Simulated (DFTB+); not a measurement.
DFTB+ input (SCC-DFTB): The folder sk holds the Slater-Koster set scc that CP2K ships.

```
Geometry = xyzFormat {
8

C      1.12919533    -0.39406295    -0.00164990
C     -0.14143027     0.51242111    -0.00266185
O     -1.28208088    -0.15550863     0.00560815
H      0.02137937     1.21875287     0.88106336
H      0.01494044     1.20774330    -0.89622607
H      2.06517780     0.18990598    -0.00865831
H      1.11748454    -1.03576096     0.88706791
H      1.11107452    -1.04672109    -0.88224163
}
Driver = GeometryOptimization {
  Optimizer = Rational {}
  MaxSteps = 500
  OutputPrefix = "geo_end"
  Convergence { GradElem = 1e-5 }
}
Hamiltonian = DFTB {
  SCC = Yes
  SCCTolerance = 1e-8
  MaxSCCIterations = 300
  Charge = -1
  SlaterKosterFiles = Type2FileNames {
    Prefix = "sk/"
    Separator = ""
    Suffix = ".spl"
    LowerCaseTypeName = Yes
  }
  MaxAngularMomentum {
    C = "p"
    H = "s"
    O = "p"
  }
  Filling = Fermi { Temperature [K] = 0 }
}
ParserOptions { ParserVersion = 14 }
```

Output:

```
|===============================================================================
|
|  DFTB+ development version
|
|  Copyright (C) 2006 - 2025  DFTB+ developers group
|
|===============================================================================
|
|  When publishing results obtained with DFTB+, please cite the following
|  reference:
|
|    Recent Developments in DFTB+, a Software Package for Efficient Atomistic
|    Quantum Mechanical Simulations, J. Phys. Chem. A 129, 5373−5390 (2025).
|    [https://doi.org/10.1021/acs.jpca.5c01146]
|
|  You should also cite additional publications crediting the parametrization
|  data you use. Please consult the documentation of the SK-files for the
|  references.
|
|===============================================================================

Reading input file 'dftb_in.hsd'
Parser version: 14

--------------------------------------------------------------------------------
Reading SK-files:
./sk/cc.spl
./sk/co.spl
./sk/ch.spl
./sk/oo.spl
./sk/oh.spl
./sk/hh.spl
Done.

Processed input in HSD format written to 'dftb_pin.hsd'

Starting initialization...
--------------------------------------------------------------------------------
WARNING!
-> Dipole printed for a charged system : origin dependent quantity
Mode:                        Geometry optimisation relaxation
Self consistent charges:     Yes
SCC-tolerance:                 0.100000E-07
Max. scc iterations:                    300
Shell resolved Hubbard:      No
Spin polarisation:           No
Nr. of up electrons:            10.000000
Nr. of down electrons:          10.000000
Periodic boundaries:         No
Electronic solver:           Relatively robust
Mixer:                       Broyden mixer
Mixing parameter:                  0.200000
Nr. of chrg. vec. in memory:            300
Max. SCC-cycles:                        300
Max. nr. of geometry steps:             500
Electronic temperature:              0.100000E-07 H      0.272114E-06 eV
Initial charges:             Set automatically (system chrg:  -0.100E+01)
Included shells:             C:  s, p
                             O:  s, p
                             H:  s
[...]
gradient norm  1.7203457E-05 H/a0    max. gradient  9.7558487E-06 H/a0
step length    1.7734505E-05 a0      max. step      1.0084440E-05 a0

Geometry converged

 Fermi distribution function

Geometry optimization step: 51

********************************************************************************
 iSCC Total electronic   Diff electronic      SCC error
    5   -0.86991272E+01   -0.17763568E-14    0.57140381E-09
********************************************************************************

 Total charge:    -1.00000000

 Atomic gross charges (e)
 Atom           Charge
    1      -0.24675361
    2       0.33970248
    3      -0.72251087
    4      -0.20123048
    5      -0.20123045
    6      -0.00049861
    7       0.01626073
    8       0.01626079

Nr. of electrons (up):     20.00000000
Atom populations (up)
 Atom       Population
    1       4.24675361
    2       3.66029752
    3       6.72251087
    4       1.20123048
    5       1.20123045
    6       1.00049861
    7       0.98373927
    8       0.98373921

l-shell populations (up)
 Atom Sh.   l       Population
    1   1   0       1.27927483
    1   2   1       2.96747878
    2   1   0       1.15486927
    2   2   1       2.50542825
    3   1   0       1.77132227
    3   2   1       4.95118859
    4   1   0       1.20123048
    5   1   0       1.20123045
    6   1   0       1.00049861
    7   1   0       0.98373927
    8   1   0       0.98373921

Orbital populations (up)
 Atom Sh.   l   m       Population  Label
    1   1   0   0       1.27927483  s
    1   2   1  -1       0.99048565  p_y
    1   2   1   0       0.94185234  p_z
    1   2   1   1       1.03514078  p_x
    2   1   0   0       1.15486927  s
    2   2   1  -1       0.84041411  p_y
    2   2   1   0       0.86063527  p_z
    2   2   1   1       0.80437887  p_x
    3   1   0   0       1.77132227  s
    3   2   1  -1       1.71086558  p_y
    3   2   1   0       1.78041560  p_z
    3   2   1   1       1.45990741  p_x
    4   1   0   0       1.20123048  s
    5   1   0   0       1.20123045  s
    6   1   0   0       1.00049861  s
    7   1   0   0       0.98373927  s
    8   1   0   0       0.98373921  s

Fermi level:                         0.2648737023 H            7.2076 eV
Band energy:                        -2.6767849269 H          -72.8390 eV
TS:                                  0.0000000000 H            0.0000 eV
Band free energy (E-TS):            -2.6767849269 H          -72.8390 eV
Extrapolated E(0K):                 -2.6767849269 H          -72.8390 eV
Input / Output electrons (q):     20.0000000000     20.0000000000

Energy H0:                          -8.8810200174 H         -241.6649 eV
Energy SCC:                          0.1818927732 H            4.9496 eV
Total Electronic energy:            -8.6991272442 H         -236.7153 eV
Repulsive energy:                    0.1095075084 H            2.9799 eV
Total energy:                       -8.5896197358 H         -233.7354 eV
Extrapolated to 0:                  -8.5896197358 H         -233.7354 eV
Total Mermin free energy:           -8.5896197358 H         -233.7354 eV
Force related energy:               -8.5896197358 H         -233.7354 eV

Non-constrained calculation

SCC converged

Full geometry written in geo_end.{xyz|gen}

Warning: dipole moment is not defined absolutely!
Dipole moment:    1.19794212   -0.34497562   -0.00220127 au
Dipole moment:    3.04486541   -0.87684063   -0.00559508 Debye

Geometry converged
```

The dipole moment of an ion depends on the origin.
